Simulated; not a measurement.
# SiNH₄ (doublet): wB97M-V, B2PLYP, RPA-PBE over a scan of the distance N1–H4 along a hydrogen transfer, cc-pVDZ, part 2 of 3

Gaussian basis; cc-pVDZ, all electrons in the functionals, frozen cores in the correlation of double hybrids and RPA. The steps go on from the part before.

### 8 wB97M-V, 1.241 Å

in.yaml

```yaml
crystal:
  periodic: [false, false, false]
  atoms:
    - {symbol: N, position_ang: [-1.771274, 0.019973, -0.019236]}
    - {symbol: H, position_ang: [-2.068554, 0.987807, -0.019236]}
    - {symbol: H, position_ang: [-2.068553, -0.382326, 0.861023]}
    - {symbol: H, position_ang: [-0.530274, 0.019973, -0.019236]}
    - {symbol: Si, position_ang: [1.000726, 0.019973, -0.019236]}
    - {symbol: H, position_ang: [1.397160, -1.459540, -0.019236]}
basis:
  gaussian: {orbitals: cc-pVDZ}
magnetization: {spin_polarized: true, initial_magnetization: 1}
hamiltonian: {xc: {name: wB97M-V}}
output: {forces: true, orbitals: {seedname: orbitals}}
```

Launch:

```console
$ dft run in.yaml --threads 1 --pin off --events-out ev --progress --plain --max-ram 2393MiB
```

The log of the run:

```text
Functional definition: wB97M-V
  name "wB97M-V"
  cite "Mardirossian & Head-Gordon, J. Chem. Phys. 144, 214110 (2016) doi:10.1063/1.4952647"
  cite "Becke, J. Chem. Phys. 107, 8554 (1997) doi:10.1063/1.475007"
  cite "Vydrov & Van Voorhis, J. Chem. Phys. 133, 244103 (2010) doi:10.1063/1.3521275"
  # Of w^i u^j: cxij and so on, Table III.
  parameter omega = 0.3/bohr
  parameter cx = 0.15
  parameter cx01 = 1.007
  parameter cx10 = 0.259
  parameter css00 = 0.443
  parameter css04 = -1.437
  parameter css10 = -4.535
  parameter css20 = -3.390
  parameter css43 = 4.278
  parameter cos00 = 1.000
  parameter cos10 = 1.358
  parameter cos20 = 2.924
  parameter cos21 = -8.812
  parameter cos60 = -1.390
  parameter cos61 = 9.142
  parameter b = 6.0
  parameter c = 0.01
  gx(w, u) = 1 - cx + cx01*u + cx10*w
  gss(w, u) = css00 + css04*u^4 + css10*w + css20*w^2 + css43*w^4*u^3
  gos(w, u) = cos00 + cos10*w + (cos20 + cos21*u)*w^2 + (cos60 + cos61*u)*w^6
  exchange = spin_sum(e_x_unif_sr(omega)*gx(b97_w, b97_u_x)) + cx*exact_x_sr(omega) + exact_x_lr(omega)
  correlation = spin_sum(e_c_pw_mod_same_spin*gss(b97_w, b97_u_same))
      + integral(e_c_pw_mod_opposite_spin*gos(b97_w_opposite, b97_u_opposite)) + vv10(b, c)
493 factors; integrals over basis functions are off by at most 1.3e-3 eV
173 factors; integrals over basis functions are off by at most 1.2e-5 eV
mean field evaluation 1: about -9421.5647 eV, gradient 3.2e1 eV
mean field evaluation 2: about -9409.8167 eV, gradient 5.6e1 eV
mean field evaluation 4: about -9426.4382 eV, gradient 1.1e0 eV
mean field evaluation 8: about -9426.5601 eV, gradient 1.8e-1 eV
mean field evaluation 16: about -9426.5653 eV, gradient 8.1e-2 eV
mean field evaluation 32: about -9426.6800 eV, gradient 1.1e-5 eV
mean field -9426.68003676 eV, -346.4241017176 hartree, gradient 4.1e-7 eV, S^2 0.758459; 4 other end points of the search recorded, 0 dependent functions left out
the calculation of the forces begins
reference -9426.68007072 eV, -346.4241029655 hartree; 13, 12 occupied and 39, 40 virtual orbitals, 493 factors
Total energy: -9426.68007072 eV, -346.4241029655 hartree
Atom 0 at    -1.771274     0.019973    -0.019236 Å, force     2.678029    -1.298199    -0.932451 eV/Å
Atom 1 at    -2.068554     0.987807    -0.019236 Å, force     0.515640     0.691137     0.177597 eV/Å
Atom 2 at    -2.068553    -0.382326     0.861023 Å, force     0.182204    -0.124798     0.615255 eV/Å
Atom 3 at    -0.530274     0.019973    -0.019236 Å, force    -6.667373     0.697082     0.000035 eV/Å
Atom 4 at     1.000726     0.019973    -0.019236 Å, force     3.520524     0.106731     0.116434 eV/Å
Atom 5 at     1.397160    -1.459540    -0.019236 Å, force    -0.229024    -0.071952     0.023131 eV/Å
Dipole moment:    -0.214371     0.152451     0.252579 e Å
```

It took 24 s on 1 thread of Arm Neoverse V1, shared host.

From the report: ⟨S²⟩ of the determinant 0.758 (pure doublet: 0.75).

From 1.012 Å: +94.7 kJ/mol.

### 9 wB97M-V, 1.286 Å

in.yaml

```yaml
crystal:
  periodic: [false, false, false]
  atoms:
    - {symbol: N, position_ang: [-1.772257, 0.019973, -0.019236]}
    - {symbol: H, position_ang: [-2.069537, 0.987807, -0.019236]}
    - {symbol: H, position_ang: [-2.069536, -0.382326, 0.861023]}
    - {symbol: H, position_ang: [-0.486257, 0.019973, -0.019236]}
    - {symbol: Si, position_ang: [0.999743, 0.019973, -0.019236]}
    - {symbol: H, position_ang: [1.396177, -1.459540, -0.019236]}
basis:
  gaussian: {orbitals: cc-pVDZ}
magnetization: {spin_polarized: true, initial_magnetization: 1}
hamiltonian: {xc: {name: wB97M-V}}
output: {orbitals: {seedname: orbitals}}
```

Same command.

The log of the run (excerpt; [...] marks lines left out):

```text
Functional definition: wB97M-V
  name "wB97M-V"
  cite "Mardirossian & Head-Gordon, J. Chem. Phys. 144, 214110 (2016) doi:10.1063/1.4952647"
  cite "Becke, J. Chem. Phys. 107, 8554 (1997) doi:10.1063/1.475007"
  cite "Vydrov & Van Voorhis, J. Chem. Phys. 133, 244103 (2010) doi:10.1063/1.3521275"
  # Of w^i u^j: cxij and so on, Table III.
[...]
  gx(w, u) = 1 - cx + cx01*u + cx10*w
[...]
494 factors; integrals over basis functions are off by at most 1.3e-3 eV
173 factors; integrals over basis functions are off by at most 1.2e-5 eV
[...]
mean field -9426.37287105 eV, -346.4128135861 hartree, gradient 9.6e-6 eV, S^2 0.792899; 4 other end points of the search recorded, 0 dependent functions left out
reference -9426.37290549 eV, -346.4128148517 hartree; 13, 12 occupied and 39, 40 virtual orbitals, 494 factors
Total energy: -9426.37290549 eV, -346.4128148517 hartree
```

Run time: 27 s. Hardware: 1 thread of Arm Neoverse V1, shared host.

From the report: ⟨S²⟩ of the determinant 0.793 (pure doublet: 0.75).

From 1.012 Å: +124.4 kJ/mol.

### 10 wB97M-V, 1.332 Å

in.yaml

```yaml
crystal:
  periodic: [false, false, false]
  atoms:
    - {symbol: N, position_ang: [-1.773263, 0.019973, -0.019236]}
    - {symbol: H, position_ang: [-2.070542, 0.987807, -0.019236]}
    - {symbol: H, position_ang: [-2.070542, -0.382326, 0.861023]}
    - {symbol: H, position_ang: [-0.441263, 0.019973, -0.019236]}
    - {symbol: Si, position_ang: [0.998737, 0.019973, -0.019236]}
    - {symbol: H, position_ang: [1.395172, -1.459540, -0.019236]}
basis:
  gaussian: {orbitals: cc-pVDZ}
magnetization: {spin_polarized: true, initial_magnetization: 1}
hamiltonian: {xc: {name: wB97M-V}}
output: {forces: true, orbitals: {seedname: orbitals}}
```

The command is unchanged.

The log of the run:

```text
Functional definition: wB97M-V
  name "wB97M-V"
  cite "Mardirossian & Head-Gordon, J. Chem. Phys. 144, 214110 (2016) doi:10.1063/1.4952647"
  cite "Becke, J. Chem. Phys. 107, 8554 (1997) doi:10.1063/1.475007"
  cite "Vydrov & Van Voorhis, J. Chem. Phys. 133, 244103 (2010) doi:10.1063/1.3521275"
  # Of w^i u^j: cxij and so on, Table III.
  parameter omega = 0.3/bohr
  parameter cx = 0.15
  parameter cx01 = 1.007
  parameter cx10 = 0.259
  parameter css00 = 0.443
  parameter css04 = -1.437
  parameter css10 = -4.535
  parameter css20 = -3.390
  parameter css43 = 4.278
  parameter cos00 = 1.000
  parameter cos10 = 1.358
  parameter cos20 = 2.924
  parameter cos21 = -8.812
  parameter cos60 = -1.390
  parameter cos61 = 9.142
  parameter b = 6.0
  parameter c = 0.01
  gx(w, u) = 1 - cx + cx01*u + cx10*w
  gss(w, u) = css00 + css04*u^4 + css10*w + css20*w^2 + css43*w^4*u^3
  gos(w, u) = cos00 + cos10*w + (cos20 + cos21*u)*w^2 + (cos60 + cos61*u)*w^6
  exchange = spin_sum(e_x_unif_sr(omega)*gx(b97_w, b97_u_x)) + cx*exact_x_sr(omega) + exact_x_lr(omega)
  correlation = spin_sum(e_c_pw_mod_same_spin*gss(b97_w, b97_u_same))
      + integral(e_c_pw_mod_opposite_spin*gos(b97_w_opposite, b97_u_opposite)) + vv10(b, c)
495 factors; integrals over basis functions are off by at most 1.3e-3 eV
173 factors; integrals over basis functions are off by at most 1.2e-5 eV
mean field evaluation 1: about -9420.4712 eV, gradient 3.4e1 eV
mean field evaluation 2: about -9394.9077 eV, gradient 7.0e1 eV
mean field evaluation 4: about -9425.9506 eV, gradient 1.6e0 eV
mean field evaluation 8: about -9426.1524 eV, gradient 2.3e-1 eV
mean field evaluation 16: about -9426.1573 eV, gradient 1.9e-2 eV
mean field evaluation 32: about -9426.1577 eV, gradient 9.7e-5 eV
mean field -9426.15773188 eV, -346.4049073672 hartree, gradient 6.8e-6 eV, S^2 0.781637; 4 other end points of the search recorded, 0 dependent functions left out
the calculation of the forces begins
reference -9426.15776671 eV, -346.4049086476 hartree; 13, 12 occupied and 39, 40 virtual orbitals, 495 factors
Total energy: -9426.15776671 eV, -346.4049086476 hartree
Atom 0 at    -1.773263     0.019973    -0.019236 Å, force     0.072083    -0.885856    -1.099435 eV/Å
Atom 1 at    -2.070542     0.987807    -0.019236 Å, force     0.142577     0.778894     0.301632 eV/Å
Atom 2 at    -2.070542    -0.382326     0.861023 Å, force    -0.030934    -0.148468     0.733019 eV/Å
Atom 3 at    -0.441263     0.019973    -0.019236 Å, force    -4.589326    -0.167562    -0.046208 eV/Å
Atom 4 at     0.998737     0.019973    -0.019236 Å, force     4.791436     0.525506     0.024662 eV/Å
Atom 5 at     1.395172    -1.459540    -0.019236 Å, force    -0.385836    -0.102515     0.086330 eV/Å
Dipole moment:    -0.035692     0.087088     0.234205 e Å
```

Wall time 20 s (1 thread of Arm Neoverse V1, shared host).

From the report: ⟨S²⟩ of the determinant 0.782 (pure doublet: 0.75).

From 1.012 Å: +145.1 kJ/mol.

### 11 B2PLYP, 0.942 Å

in.yaml

```yaml
crystal:
  periodic: [false, false, false]
  atoms:
    - {symbol: N, position_ang: [-1.764740, 0.019973, -0.019236]}
    - {symbol: H, position_ang: [-2.062020, 0.987807, -0.019236]}
    - {symbol: H, position_ang: [-2.062019, -0.382326, 0.861023]}
    - {symbol: H, position_ang: [-0.822740, 0.019973, -0.019236]}
    - {symbol: Si, position_ang: [1.007260, 0.019973, -0.019236]}
    - {symbol: H, position_ang: [1.403694, -1.459540, -0.019236]}
basis:
  gaussian: {orbitals: cc-pVDZ}
magnetization: {spin_polarized: true, initial_magnetization: 1}
hamiltonian: {xc: {name: B2PLYP}}
correlation: {electrons: outside_noble_gas}
```

Same command.

The log of the run (excerpt; [...] marks lines left out):

```text
Functional definition: B2PLYP
  name "B2PLYP"
  cite "Grimme, J. Chem. Phys. 124, 034108 (2006) doi:10.1063/1.2148954"
  cite "Becke, Phys. Rev. A 38, 3098 (1988) doi:10.1103/PhysRevA.38.3098"
  cite "Lee, Yang & Parr, Phys. Rev. B 37, 785 (1988) doi:10.1103/PhysRevB.37.785"
[...]
492 factors; integrals over basis functions are off by at most 1.3e-3 eV
[...]
mean field -9421.68090024 eV, -346.2403868391 hartree, gradient 1.4e-6 eV, S^2 0.758348; 4 other end points of the search recorded, 0 dependent functions left out
6 core orbitals not correlated: weight in the atoms' cores, before any rotation towards them, 1.000 or more for the frozen orbitals, at most 0.000 for the correlated occupied ones
reference -9421.68103245 eV, -346.2403916976 hartree; 7, 6 occupied and 39, 40 virtual orbitals, 492 factors
second order -8.65075399 eV of doubles, -0.00000000 eV of singles
Total energy: -9424.01673602 eV, -346.3262272209 hartree
```

Wall time 3.4 s (1 thread of Arm Neoverse V1, shared host).

From the report: ⟨S²⟩ of the determinant 0.758 (pure doublet: 0.75).

### 12 B2PLYP, 1.012 Å

in.yaml

```yaml
crystal:
  periodic: [false, false, false]
  atoms:
    - {symbol: N, position_ang: [-1.766280, 0.019973, -0.019236]}
    - {symbol: H, position_ang: [-2.063560, 0.987807, -0.019236]}
    - {symbol: H, position_ang: [-2.063559, -0.382326, 0.861023]}
    - {symbol: H, position_ang: [-0.753819, 0.019973, -0.019236]}
    - {symbol: Si, position_ang: [1.005720, 0.019973, -0.019236]}
    - {symbol: H, position_ang: [1.402155, -1.459540, -0.019236]}
basis:
  gaussian: {orbitals: cc-pVDZ}
magnetization: {spin_polarized: true, initial_magnetization: 1}
hamiltonian: {xc: {name: B2PLYP}}
correlation: {electrons: outside_noble_gas}
```

The command is unchanged.

The log of the run (excerpt; [...] marks lines left out):

```text
Functional definition: B2PLYP
  name "B2PLYP"
  cite "Grimme, J. Chem. Phys. 124, 034108 (2006) doi:10.1063/1.2148954"
  cite "Becke, Phys. Rev. A 38, 3098 (1988) doi:10.1103/PhysRevA.38.3098"
  cite "Lee, Yang & Parr, Phys. Rev. B 37, 785 (1988) doi:10.1103/PhysRevB.37.785"
[...]
492 factors; integrals over basis functions are off by at most 1.3e-3 eV
[...]
mean field -9421.74594229 eV, -346.2427770905 hartree, gradient 1.3e-6 eV, S^2 0.758193; 4 other end points of the search recorded, 0 dependent functions left out
6 core orbitals not correlated: weight in the atoms' cores, before any rotation towards them, 1.000 or more for the frozen orbitals, at most 0.000 for the correlated occupied ones
reference -9421.74607408 eV, -346.2427819335 hartree; 7, 6 occupied and 39, 40 virtual orbitals, 492 factors
second order -8.78668774 eV of doubles, -0.00000000 eV of singles
Total energy: -9424.11847977 eV, -346.3299662345 hartree
```

Wall time 3.2 s (1 thread of Arm Neoverse V1, shared host).

From the report: ⟨S²⟩ of the determinant 0.758 (pure doublet: 0.75).

### 13 B2PLYP, 1.058 Å

in.yaml

```yaml
crystal:
  periodic: [false, false, false]
  atoms:
    - {symbol: N, position_ang: [-1.767275, 0.019973, -0.019236]}
    - {symbol: H, position_ang: [-2.064555, 0.987807, -0.019236]}
    - {symbol: H, position_ang: [-2.064554, -0.382326, 0.861023]}
    - {symbol: H, position_ang: [-0.709275, 0.019973, -0.019236]}
    - {symbol: Si, position_ang: [1.004725, 0.019973, -0.019236]}
    - {symbol: H, position_ang: [1.401159, -1.459540, -0.019236]}
basis:
  gaussian: {orbitals: cc-pVDZ}
magnetization: {spin_polarized: true, initial_magnetization: 1}
hamiltonian: {xc: {name: B2PLYP}}
correlation: {electrons: outside_noble_gas}
```

Launched as before.

The log of the run (excerpt; [...] marks lines left out):

```text
Functional definition: B2PLYP
  name "B2PLYP"
  cite "Grimme, J. Chem. Phys. 124, 034108 (2006) doi:10.1063/1.2148954"
  cite "Becke, Phys. Rev. A 38, 3098 (1988) doi:10.1103/PhysRevA.38.3098"
  cite "Lee, Yang & Parr, Phys. Rev. B 37, 785 (1988) doi:10.1103/PhysRevB.37.785"
[...]
492 factors; integrals over basis functions are off by at most 1.3e-3 eV
[...]
mean field -9421.65522536 eV, -346.2394433049 hartree, gradient 9.8e-7 eV, S^2 0.758064; 6 other end points of the search recorded, 0 dependent functions left out
6 core orbitals not correlated: weight in the atoms' cores, before any rotation towards them, 1.000 or more for the frozen orbitals, at most 0.000 for the correlated occupied ones
reference -9421.65535686 eV, -346.2394481373 hartree; 7, 6 occupied and 39, 40 virtual orbitals, 492 factors
second order -8.88251472 eV of doubles, -0.00000000 eV of singles
Total energy: -9424.05363584 eV, -346.3275832640 hartree
```

Run time: 4.7 s. Hardware: 1 thread of Arm Neoverse V1, shared host.

From the report: ⟨S²⟩ of the determinant 0.758 (pure doublet: 0.75).

From 1.012 Å: +6.3 kJ/mol.

### 14 B2PLYP, 1.104 Å

in.yaml

```yaml
crystal:
  periodic: [false, false, false]
  atoms:
    - {symbol: N, position_ang: [-1.768280, 0.019973, -0.019236]}
    - {symbol: H, position_ang: [-2.065560, 0.987807, -0.019236]}
    - {symbol: H, position_ang: [-2.065559, -0.382326, 0.861023]}
    - {symbol: H, position_ang: [-0.664280, 0.019973, -0.019236]}
    - {symbol: Si, position_ang: [1.003720, 0.019973, -0.019236]}
    - {symbol: H, position_ang: [1.400154, -1.459540, -0.019236]}
basis:
  gaussian: {orbitals: cc-pVDZ}
magnetization: {spin_polarized: true, initial_magnetization: 1}
hamiltonian: {xc: {name: B2PLYP}}
correlation: {electrons: outside_noble_gas}
```

The command is unchanged.

The log of the run (excerpt; [...] marks lines left out):

```text
Functional definition: B2PLYP
  name "B2PLYP"
  cite "Grimme, J. Chem. Phys. 124, 034108 (2006) doi:10.1063/1.2148954"
  cite "Becke, Phys. Rev. A 38, 3098 (1988) doi:10.1103/PhysRevA.38.3098"
  cite "Lee, Yang & Parr, Phys. Rev. B 37, 785 (1988) doi:10.1103/PhysRevB.37.785"
[...]
492 factors; integrals over basis functions are off by at most 1.3e-3 eV
[...]
mean field -9421.48810619 eV, -346.2333017885 hartree, gradient 2.0e-6 eV, S^2 0.758054; 6 other end points of the search recorded, 0 dependent functions left out
6 core orbitals not correlated: weight in the atoms' cores, before any rotation towards them, 1.000 or more for the frozen orbitals, at most 0.000 for the correlated occupied ones
reference -9421.48823740 eV, -346.2333066103 hartree; 7, 6 occupied and 39, 40 virtual orbitals, 492 factors
second order -8.98669020 eV of doubles, -0.00000000 eV of singles
Total energy: -9423.91464375 eV, -346.3224753991 hartree
```

It took 4.9 s on 1 thread of Arm Neoverse V1, shared host.

From the report: ⟨S²⟩ of the determinant 0.758 (pure doublet: 0.75).

From 1.012 Å: +19.7 kJ/mol.

### 15 B2PLYP, 1.149 Å

in.yaml

```yaml
crystal:
  periodic: [false, false, false]
  atoms:
    - {symbol: N, position_ang: [-1.769264, 0.019973, -0.019236]}
    - {symbol: H, position_ang: [-2.066543, 0.987807, -0.019236]}
    - {symbol: H, position_ang: [-2.066543, -0.382326, 0.861023]}
    - {symbol: H, position_ang: [-0.620264, 0.019973, -0.019236]}
    - {symbol: Si, position_ang: [1.002736, 0.019973, -0.019236]}
    - {symbol: H, position_ang: [1.399171, -1.459540, -0.019236]}
basis:
  gaussian: {orbitals: cc-pVDZ}
magnetization: {spin_polarized: true, initial_magnetization: 1}
hamiltonian: {xc: {name: B2PLYP}}
correlation: {electrons: outside_noble_gas}
```

The command is unchanged.

The log of the run (excerpt; [...] marks lines left out):

```text
Functional definition: B2PLYP
  name "B2PLYP"
  cite "Grimme, J. Chem. Phys. 124, 034108 (2006) doi:10.1063/1.2148954"
  cite "Becke, Phys. Rev. A 38, 3098 (1988) doi:10.1103/PhysRevA.38.3098"
  cite "Lee, Yang & Parr, Phys. Rev. B 37, 785 (1988) doi:10.1103/PhysRevB.37.785"
[...]
493 factors; integrals over basis functions are off by at most 1.3e-3 eV
[...]
mean field -9421.26908844 eV, -346.2252530347 hartree, gradient 4.2e-6 eV, S^2 0.758792; 6 other end points of the search recorded, 0 dependent functions left out
6 core orbitals not correlated: weight in the atoms' cores, before any rotation towards them, 1.000 or more for the frozen orbitals, at most 0.000 for the correlated occupied ones
reference -9421.26921939 eV, -346.2252578468 hartree; 7, 6 occupied and 39, 40 virtual orbitals, 493 factors
second order -9.09639762 eV of doubles, -0.00000000 eV of singles
Total energy: -9423.72524674 eV, -346.3155151874 hartree
```

It took 4.5 s on 1 thread of Arm Neoverse V1, shared host.

From the report: ⟨S²⟩ of the determinant 0.759 (pure doublet: 0.75).

From 1.012 Å: +37.9 kJ/mol.

### 16 B2PLYP, 1.195 Å

in.yaml

```yaml
crystal:
  periodic: [false, false, false]
  atoms:
    - {symbol: N, position_ang: [-1.770269, 0.019973, -0.019236]}
    - {symbol: H, position_ang: [-2.067549, 0.987807, -0.019236]}
    - {symbol: H, position_ang: [-2.067548, -0.382326, 0.861023]}
    - {symbol: H, position_ang: [-0.575269, 0.019973, -0.019236]}
    - {symbol: Si, position_ang: [1.001731, 0.019973, -0.019236]}
    - {symbol: H, position_ang: [1.398166, -1.459540, -0.019236]}
basis:
  gaussian: {orbitals: cc-pVDZ}
magnetization: {spin_polarized: true, initial_magnetization: 1}
hamiltonian: {xc: {name: B2PLYP}}
correlation: {electrons: outside_noble_gas}
```

Launched as before.

The log of the run (excerpt; [...] marks lines left out):

```text
Functional definition: B2PLYP
  name "B2PLYP"
  cite "Grimme, J. Chem. Phys. 124, 034108 (2006) doi:10.1063/1.2148954"
  cite "Becke, Phys. Rev. A 38, 3098 (1988) doi:10.1103/PhysRevA.38.3098"
  cite "Lee, Yang & Parr, Phys. Rev. B 37, 785 (1988) doi:10.1103/PhysRevB.37.785"
[...]
493 factors; integrals over basis functions are off by at most 1.3e-3 eV
[...]
mean field -9421.00227418 eV, -346.2154477915 hartree, gradient 4.0e-6 eV, S^2 0.764656; 6 other end points of the search recorded, 0 dependent functions left out
6 core orbitals not correlated: weight in the atoms' cores, before any rotation towards them, 1.000 or more for the frozen orbitals, at most 0.000 for the correlated occupied ones
reference -9421.00240492 eV, -346.2154525962 hartree; 7, 6 occupied and 39, 40 virtual orbitals, 493 factors
second order -9.21308337 eV of doubles, -0.00000000 eV of singles
Total energy: -9423.48993744 eV, -346.3068677299 hartree
```

It took 5.5 s on 1 thread of Arm Neoverse V1, shared host.

From the report: ⟨S²⟩ of the determinant 0.765 (pure doublet: 0.75).

From 1.012 Å: +60.6 kJ/mol.

### 17 B2PLYP, 1.241 Å

in.yaml

```yaml
crystal:
  periodic: [false, false, false]
  atoms:
    - {symbol: N, position_ang: [-1.771274, 0.019973, -0.019236]}
    - {symbol: H, position_ang: [-2.068554, 0.987807, -0.019236]}
    - {symbol: H, position_ang: [-2.068553, -0.382326, 0.861023]}
    - {symbol: H, position_ang: [-0.530274, 0.019973, -0.019236]}
    - {symbol: Si, position_ang: [1.000726, 0.019973, -0.019236]}
    - {symbol: H, position_ang: [1.397160, -1.459540, -0.019236]}
basis:
  gaussian: {orbitals: cc-pVDZ}
magnetization: {spin_polarized: true, initial_magnetization: 1}
hamiltonian: {xc: {name: B2PLYP}}
correlation: {electrons: outside_noble_gas}
```

Launched as before.

The log of the run (excerpt; [...] marks lines left out):

```text
Functional definition: B2PLYP
  name "B2PLYP"
  cite "Grimme, J. Chem. Phys. 124, 034108 (2006) doi:10.1063/1.2148954"
  cite "Becke, Phys. Rev. A 38, 3098 (1988) doi:10.1103/PhysRevA.38.3098"
  cite "Lee, Yang & Parr, Phys. Rev. B 37, 785 (1988) doi:10.1103/PhysRevB.37.785"
[...]
493 factors; integrals over basis functions are off by at most 1.3e-3 eV
[...]
mean field -9420.70597322 eV, -346.2045589321 hartree, gradient 2.9e-6 eV, S^2 0.820282; 6 other end points of the search recorded, 0 dependent functions left out
6 core orbitals not correlated: weight in the atoms' cores, before any rotation towards them, 1.000 or more for the frozen orbitals, at most 0.000 for the correlated occupied ones
reference -9420.70610394 eV, -346.2045637358 hartree; 7, 6 occupied and 39, 40 virtual orbitals, 493 factors
second order -9.27135960 eV of doubles, -0.00000000 eV of singles
Total energy: -9423.20937103 eV, -346.2965571047 hartree
```

Run time: 7 s. Hardware: 1 thread of Arm Neoverse V1, shared host.

From the report: ⟨S²⟩ of the determinant 0.820 (pure doublet: 0.75).

From 1.012 Å: +87.7 kJ/mol.

(Continued in part 3 of 3.)
